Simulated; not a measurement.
# BH₃ (singlet): B3LYP, r2SCANh, wB97M-V over a scan of the scale of all distances, cc-pVDZ

Aim: run BH₃ (singlet) with these functionals over a scan of the scale of all distances, and hold them against the top wave-function level at the same points.

The runs use an electronic-structure code, Gaussian basis; cc-pVDZ, all electrons in the functionals.

To be run: B3LYP, r2SCANh, wB97M-V, at 0.889; 1.000; 1.122; 1.283; 1.493; 1.750; 2.034; 2.393.

14 further runs of the same task are left out: 4 for a known fault of the program, 8 that didn't finish, 2 set aside as unsound or not needed.

## Step 1: The geometry

The geometry derives from a PBE0/def2-TZVP stationary point (not a proven minimum). All distances are scaled together.

4 atoms, charge 0, spin multiplicity 1.

Atoms are counted from 1 here; the program's logs count them from 0.

Bond lengths: B1–H2 1.193 Å, B1–H3 1.193 Å, B1–H4 1.193 Å. Angles: H2–B1–H3 120.0°, H2–B1–H4 120.0°, H3–B1–H4 120.0°.

Coordinates:

```xyz
4
BH3
B     0.00000    0.00000    0.00000
H     1.19338    0.01456   -0.00026
H    -0.60929    1.02621   -0.00284
H    -0.58408   -1.04077    0.00310
```

No dispersion term is added; wB97M-V holds VV10 nonlocal correlation. B3LYP takes the VWN-RPA correlation.

The geometry shown and the zero of energy belong to the point 1.000. The yardstick, FCI, and other wave-function levels (R restricted, U unrestricted, valence and pair active spaces) come from earlier runs.

## Step 2: B3LYP, 0.889

in.yaml

```yaml
crystal:
  periodic: [false, false, false]
  atoms:
    - {symbol: B, position_ang: [0.000000, 0.000000, 0.000000]}
    - {symbol: H, position_ang: [1.060912, 0.012940, -0.000229]}
    - {symbol: H, position_ang: [-0.541663, 0.912303, -0.002522]}
    - {symbol: H, position_ang: [-0.519249, -0.925243, 0.002751]}
basis:
  gaussian: {orbitals: cc-pVDZ}
hamiltonian: {xc: {name: B3LYP}}
```

The run is started by

```
$ dft run in.yaml --threads 1 --pin off --events-out ev --progress --plain --max-ram 2393MiB
```

Standard output (excerpt; [...] marks lines left out):

```text
Functional definition: B3LYP
  name "B3LYP"
  cite "Stephens, Devlin, Chabalowski & Frisch, J. Phys. Chem. 98, 11623 (1994) doi:10.1021/j100096a001"
  cite "Becke, Phys. Rev. A 38, 3098 (1988) doi:10.1103/PhysRevA.38.3098"
  cite "Lee, Yang & Parr, Phys. Rev. B 37, 785 (1988) doi:10.1103/PhysRevB.37.785"
  cite "Vosko, Wilk & Nusair, Can. J. Phys. 58, 1200 (1980) doi:10.1139/p80-159"
[...]
328 factors; their error is unknown
[...]
mean field -723.14107164 eV, -26.5749442200 hartree, gradient 1.4e-5 eV, S^2 0.000000; 0 other end points of the search recorded, 0 dependent functions left out
reference -723.14124217 eV, -26.5749504870 hartree; 4, 4 occupied and 25, 25 virtual orbitals, 328 factors
Total energy: -723.14124217 eV, -26.5749504870 hartree
```

It took 0.21 s on 1 thread of Arm Neoverse V2, shared host.

## Step 3: B3LYP, 1.000

in.yaml

```yaml
crystal:
  periodic: [false, false, false]
  atoms:
    - {symbol: B, position_ang: [0.000000, 0.000000, 0.000000]}
    - {symbol: H, position_ang: [1.193377, 0.014556, -0.000258]}
    - {symbol: H, position_ang: [-0.609294, 1.026213, -0.002837]}
    - {symbol: H, position_ang: [-0.584082, -1.040768, 0.003095]}
basis:
  gaussian: {orbitals: cc-pVDZ}
hamiltonian: {xc: {name: B3LYP}}
```

The command is unchanged.

Standard output (excerpt; [...] marks lines left out):

```text
Functional definition: B3LYP
  name "B3LYP"
  cite "Stephens, Devlin, Chabalowski & Frisch, J. Phys. Chem. 98, 11623 (1994) doi:10.1021/j100096a001"
  cite "Becke, Phys. Rev. A 38, 3098 (1988) doi:10.1103/PhysRevA.38.3098"
  cite "Lee, Yang & Parr, Phys. Rev. B 37, 785 (1988) doi:10.1103/PhysRevB.37.785"
  cite "Vosko, Wilk & Nusair, Can. J. Phys. 58, 1200 (1980) doi:10.1139/p80-159"
[...]
328 factors; their error is unknown
[...]
mean field -724.07842120 eV, -26.6093911813 hartree, gradient 6.2e-5 eV, S^2 0.000000; 0 other end points of the search recorded, 0 dependent functions left out
reference -724.07859707 eV, -26.6093976442 hartree; 4, 4 occupied and 25, 25 virtual orbitals, 328 factors
Total energy: -724.07859707 eV, -26.6093976442 hartree
```

Wall time 0.21 s (1 thread of Arm Neoverse V2, shared host).

## Step 4: B3LYP, 1.122

in.yaml

```yaml
crystal:
  periodic: [false, false, false]
  atoms:
    - {symbol: B, position_ang: [0.000000, 0.000000, 0.000000]}
    - {symbol: H, position_ang: [1.338969, 0.016331, -0.000289]}
    - {symbol: H, position_ang: [-0.683628, 1.151411, -0.003183]}
    - {symbol: H, position_ang: [-0.655340, -1.167742, 0.003473]}
basis:
  gaussian: {orbitals: cc-pVDZ}
hamiltonian: {xc: {name: B3LYP}}
```

Same command.

Standard output (excerpt; [...] marks lines left out):

```text
Functional definition: B3LYP
  name "B3LYP"
  cite "Stephens, Devlin, Chabalowski & Frisch, J. Phys. Chem. 98, 11623 (1994) doi:10.1021/j100096a001"
  cite "Becke, Phys. Rev. A 38, 3098 (1988) doi:10.1103/PhysRevA.38.3098"
  cite "Lee, Yang & Parr, Phys. Rev. B 37, 785 (1988) doi:10.1103/PhysRevB.37.785"
  cite "Vosko, Wilk & Nusair, Can. J. Phys. 58, 1200 (1980) doi:10.1139/p80-159"
[...]
328 factors; their error is unknown
[...]
mean field -723.55061933 eV, -26.5899948202 hartree, gradient 5.6e-5 eV, S^2 0.000000; 0 other end points of the search recorded, 0 dependent functions left out
reference -723.55080153 eV, -26.5900015160 hartree; 4, 4 occupied and 25, 25 virtual orbitals, 328 factors
Total energy: -723.55080153 eV, -26.5900015160 hartree
```

Wall time 0.21 s (1 thread of Arm Neoverse V2, shared host).

From 1.000: +0.528 eV.

## Step 5: B3LYP, 1.283

in.yaml

```yaml
crystal:
  periodic: [false, false, false]
  atoms:
    - {symbol: B, position_ang: [0.000000, 0.000000, 0.000000]}
    - {symbol: H, position_ang: [1.531102, 0.018675, -0.000331]}
    - {symbol: H, position_ang: [-0.781725, 1.316631, -0.003640]}
    - {symbol: H, position_ang: [-0.749378, -1.335306, 0.003971]}
basis:
  gaussian: {orbitals: cc-pVDZ}
hamiltonian: {xc: {name: B3LYP}}
```

The command is unchanged.

Standard output (excerpt; [...] marks lines left out):

```text
Functional definition: B3LYP
  name "B3LYP"
  cite "Stephens, Devlin, Chabalowski & Frisch, J. Phys. Chem. 98, 11623 (1994) doi:10.1021/j100096a001"
  cite "Becke, Phys. Rev. A 38, 3098 (1988) doi:10.1103/PhysRevA.38.3098"
  cite "Lee, Yang & Parr, Phys. Rev. B 37, 785 (1988) doi:10.1103/PhysRevB.37.785"
  cite "Vosko, Wilk & Nusair, Can. J. Phys. 58, 1200 (1980) doi:10.1139/p80-159"
[...]
328 factors; their error is unknown
[...]
mean field -721.70574666 eV, -26.5221970002 hartree, gradient 3.6e-5 eV, S^2 0.000000; 0 other end points of the search recorded, 0 dependent functions left out
reference -721.70593774 eV, -26.5222040219 hartree; 4, 4 occupied and 25, 25 virtual orbitals, 328 factors
Total energy: -721.70593774 eV, -26.5222040219 hartree
```

It took 0.21 s on 1 thread of Arm Neoverse V2, shared host.

From 1.000: +2.373 eV.

## Step 6: B3LYP, 1.493

in.yaml

```yaml
crystal:
  periodic: [false, false, false]
  atoms:
    - {symbol: B, position_ang: [0.000000, 0.000000, 0.000000]}
    - {symbol: H, position_ang: [1.781712, 0.021731, -0.000385]}
    - {symbol: H, position_ang: [-0.909677, 1.532135, -0.004236]}
    - {symbol: H, position_ang: [-0.872035, -1.553867, 0.004621]}
basis:
  gaussian: {orbitals: cc-pVDZ}
hamiltonian: {xc: {name: B3LYP}}
```

Same command.

Standard output (excerpt; [...] marks lines left out):

```text
Functional definition: B3LYP
  name "B3LYP"
  cite "Stephens, Devlin, Chabalowski & Frisch, J. Phys. Chem. 98, 11623 (1994) doi:10.1021/j100096a001"
  cite "Becke, Phys. Rev. A 38, 3098 (1988) doi:10.1103/PhysRevA.38.3098"
  cite "Lee, Yang & Parr, Phys. Rev. B 37, 785 (1988) doi:10.1103/PhysRevB.37.785"
  cite "Vosko, Wilk & Nusair, Can. J. Phys. 58, 1200 (1980) doi:10.1139/p80-159"
[...]
328 factors; their error is unknown
[...]
mean field -718.75172134 eV, -26.4136385717 hartree, gradient 3.2e-5 eV, S^2 0.000000; 0 other end points of the search recorded, 0 dependent functions left out
reference -718.75192723 eV, -26.4136461381 hartree; 4, 4 occupied and 25, 25 virtual orbitals, 328 factors
Total energy: -718.75192723 eV, -26.4136461381 hartree
```

It took 0.21 s on 1 thread of Arm Neoverse V2, shared host.

From 1.000: +5.327 eV.

## Step 7: B3LYP, 1.750

in.yaml

```yaml
crystal:
  periodic: [false, false, false]
  atoms:
    - {symbol: B, position_ang: [0.000000, 0.000000, 0.000000]}
    - {symbol: H, position_ang: [2.088409, 0.025472, -0.000451]}
    - {symbol: H, position_ang: [-1.066265, 1.795872, -0.004965]}
    - {symbol: H, position_ang: [-1.022144, -1.821344, 0.005416]}
basis:
  gaussian: {orbitals: cc-pVDZ}
magnetization: {spin_polarized: true, initial_magnetization: 0}
hamiltonian: {xc: {name: B3LYP}}
```

Same command.

Standard output (excerpt; [...] marks lines left out):

```text
Functional definition: B3LYP
  name "B3LYP"
  cite "Stephens, Devlin, Chabalowski & Frisch, J. Phys. Chem. 98, 11623 (1994) doi:10.1021/j100096a001"
  cite "Becke, Phys. Rev. A 38, 3098 (1988) doi:10.1103/PhysRevA.38.3098"
  cite "Lee, Yang & Parr, Phys. Rev. B 37, 785 (1988) doi:10.1103/PhysRevB.37.785"
  cite "Vosko, Wilk & Nusair, Can. J. Phys. 58, 1200 (1980) doi:10.1139/p80-159"
[...]
328 factors; their error is unknown
[...]
mean field -715.47634357 eV, -26.2932706588 hartree, gradient 2.7e-6 eV, S^2 0.130548; 6 other end points of the search recorded, 0 dependent functions left out
reference -715.47657265 eV, -26.2932790776 hartree; 4, 4 occupied and 25, 25 virtual orbitals, 328 factors
Total energy: -715.47657265 eV, -26.2932790776 hartree
```

Run time: 1.3 s. Hardware: 1 thread of Arm Neoverse V2, shared host.

From the report: ⟨S²⟩ of the determinant 0.131 (pure singlet: 0.00).

From 1.000: +8.602 eV.

## Step 8: B3LYP, 2.034

in.yaml

```yaml
crystal:
  periodic: [false, false, false]
  atoms:
    - {symbol: B, position_ang: [0.000000, 0.000000, 0.000000]}
    - {symbol: H, position_ang: [2.427328, 0.029606, -0.000525]}
    - {symbol: H, position_ang: [-1.239305, 2.087316, -0.005770]}
    - {symbol: H, position_ang: [-1.188024, -2.116922, 0.006295]}
basis:
  gaussian: {orbitals: cc-pVDZ}
magnetization: {spin_polarized: true, initial_magnetization: 0}
hamiltonian: {xc: {name: B3LYP}}
```

The command is unchanged.

Standard output (excerpt; [...] marks lines left out):

```text
Functional definition: B3LYP
  name "B3LYP"
  cite "Stephens, Devlin, Chabalowski & Frisch, J. Phys. Chem. 98, 11623 (1994) doi:10.1021/j100096a001"
  cite "Becke, Phys. Rev. A 38, 3098 (1988) doi:10.1103/PhysRevA.38.3098"
  cite "Lee, Yang & Parr, Phys. Rev. B 37, 785 (1988) doi:10.1103/PhysRevB.37.785"
  cite "Vosko, Wilk & Nusair, Can. J. Phys. 58, 1200 (1980) doi:10.1139/p80-159"
[...]
328 factors; their error is unknown
[...]
mean field -713.43221894 eV, -26.2181504644 hartree, gradient 1.4e-5 eV, S^2 1.137320; 12 other end points of the search recorded, 0 dependent functions left out
reference -713.43247386 eV, -26.2181598326 hartree; 4, 4 occupied and 25, 25 virtual orbitals, 328 factors
Total energy: -713.43247386 eV, -26.2181598326 hartree
```

Wall time 1.6 s (1 thread of Arm Neoverse V2, shared host).

From the report: ⟨S²⟩ of the determinant 1.137 (pure singlet: 0.00). The determinant is far from a pure spin state, so its energy mixes those of several spin states (harmless only where they are near-degenerate, as at dissociation).

From 1.000: +10.646 eV.

## Step 9: B3LYP, 2.393

in.yaml

```yaml
crystal:
  periodic: [false, false, false]
  atoms:
    - {symbol: B, position_ang: [0.000000, 0.000000, 0.000000]}
    - {symbol: H, position_ang: [2.855751, 0.034831, -0.000617]}
    - {symbol: H, position_ang: [-1.458042, 2.455727, -0.006789]}
    - {symbol: H, position_ang: [-1.397709, -2.490558, 0.007406]}
basis:
  gaussian: {orbitals: cc-pVDZ}
magnetization: {spin_polarized: true, initial_magnetization: 0}
hamiltonian: {xc: {name: B3LYP}}
```

The command is unchanged.

Standard output (excerpt; [...] marks lines left out):

```text
Functional definition: B3LYP
  name "B3LYP"
  cite "Stephens, Devlin, Chabalowski & Frisch, J. Phys. Chem. 98, 11623 (1994) doi:10.1021/j100096a001"
  cite "Becke, Phys. Rev. A 38, 3098 (1988) doi:10.1103/PhysRevA.38.3098"
  cite "Lee, Yang & Parr, Phys. Rev. B 37, 785 (1988) doi:10.1103/PhysRevB.37.785"
  cite "Vosko, Wilk & Nusair, Can. J. Phys. 58, 1200 (1980) doi:10.1139/p80-159"
[...]
328 factors; their error is unknown
[...]
mean field -712.50966464 eV, -26.1842472191 hartree, gradient 5.8e-6 eV, S^2 1.633139; 9 other end points of the search recorded, 0 dependent functions left out
reference -712.50995149 eV, -26.1842577606 hartree; 4, 4 occupied and 25, 25 virtual orbitals, 328 factors
Total energy: -712.50995149 eV, -26.1842577606 hartree
```

Wall time 1.8 s (1 thread of Arm Neoverse V2, shared host).

From the report: ⟨S²⟩ of the determinant 1.633 (pure singlet: 0.00). The determinant is far from a pure spin state, so its energy mixes those of several spin states (harmless only where they are near-degenerate, as at dissociation).

From 1.000: +11.569 eV.

## Step 10: r2SCANh, 0.889

in.yaml

```yaml
crystal:
  periodic: [false, false, false]
  atoms:
    - {symbol: B, position_ang: [0.000000, 0.000000, 0.000000]}
    - {symbol: H, position_ang: [1.060912, 0.012940, -0.000229]}
    - {symbol: H, position_ang: [-0.541663, 0.912303, -0.002522]}
    - {symbol: H, position_ang: [-0.519249, -0.925243, 0.002751]}
basis:
  gaussian: {orbitals: cc-pVDZ}
hamiltonian: {xc: {name: r2SCANh}}
```

Launched as before.

Standard output (excerpt; [...] marks lines left out):

```text
Functional definition: r2SCANh
  name "r2SCANh"
  cite "Bursch, Neugebauer, Ehlert & Grimme, J. Chem. Phys. 156, 134105 (2022) doi:10.1063/5.0086040"
  cite "Furness, Kaplan, Ning, Perdew & Sun, J. Phys. Chem. Lett. 11, 8208 (2020) doi:10.1021/acs.jpclett.0c02405"
  cite "Furness, Kaplan, Ning, Perdew & Sun, J. Phys. Chem. Lett. 11, 9248 (2020) doi:10.1021/acs.jpclett.0c03077"
  parent r2scan
[...]
328 factors; their error is unknown
[...]
mean field -722.21196244 eV, -26.5408000867 hartree, gradient 4.8e-6 eV, S^2 0.000000; 0 other end points of the search recorded, 0 dependent functions left out
reference -722.21196895 eV, -26.5408003262 hartree; 4, 4 occupied and 25, 25 virtual orbitals, 328 factors
Total energy: -722.21196895 eV, -26.5408003262 hartree
```

Run time: 0.51 s. Hardware: 1 thread of Arm Neoverse V2, shared host.

## Step 11: r2SCANh, 1.000

in.yaml

```yaml
crystal:
  periodic: [false, false, false]
  atoms:
    - {symbol: B, position_ang: [0.000000, 0.000000, 0.000000]}
    - {symbol: H, position_ang: [1.193377, 0.014556, -0.000258]}
    - {symbol: H, position_ang: [-0.609294, 1.026213, -0.002837]}
    - {symbol: H, position_ang: [-0.584082, -1.040768, 0.003095]}
basis:
  gaussian: {orbitals: cc-pVDZ}
hamiltonian: {xc: {name: r2SCANh}}
```

Launched as before.

Standard output (excerpt; [...] marks lines left out):

```text
Functional definition: r2SCANh
  name "r2SCANh"
  cite "Bursch, Neugebauer, Ehlert & Grimme, J. Chem. Phys. 156, 134105 (2022) doi:10.1063/5.0086040"
  cite "Furness, Kaplan, Ning, Perdew & Sun, J. Phys. Chem. Lett. 11, 8208 (2020) doi:10.1021/acs.jpclett.0c02405"
  cite "Furness, Kaplan, Ning, Perdew & Sun, J. Phys. Chem. Lett. 11, 9248 (2020) doi:10.1021/acs.jpclett.0c03077"
  parent r2scan
[...]
328 factors; their error is unknown
[...]
mean field -723.14558302 eV, -26.5751100103 hartree, gradient 3.6e-5 eV, S^2 0.000000; 0 other end points of the search recorded, 0 dependent functions left out
reference -723.14558968 eV, -26.5751102550 hartree; 4, 4 occupied and 25, 25 virtual orbitals, 328 factors
Total energy: -723.14558968 eV, -26.5751102550 hartree
```

Wall time 0.51 s (1 thread of Arm Neoverse V2, shared host).

[end of part 1 of 3]
